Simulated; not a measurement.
For bcc W, r²SCAN+rVV10 (plane waves, PAW) gives:

- lattice constant a: 3.161 Å
- bulk modulus B0: 326 GPa

Q: What does r²SCANh (PAW) give for the same quantities?

A: 
- lattice constant a: 3.165 Å (increases by 0.1 %)
- bulk modulus: 333 GPa (increases by 2.1 %)

For comparison: lattice constant a 3.16 Å (measured, static lattice: zero-point anharmonic expansion removed; as tabulated in Mejia-Rodriguez and Trickey (2018), arXiv:1807.09216); bulk modulus 312 GPa (measured, zero-point energy and finite temperature contributions removed, our sources range from 300 to 328; as tabulated in doi:10.1021/acs.jctc.3c00612).

Changes are worked out from the printed values.

Unless a cell is named, each level is at its own relaxed cell (r²SCAN+rVV10 15.79, r²SCANh 15.85 Å³/atom).

Levels without +SOC leave out spin–orbit coupling, which shifts energies and cells of such heavy elements.

The program's density-functional and Hartree–Fock values are scalar-relativistic unless marked +SOC, with PAW data made under PBE.
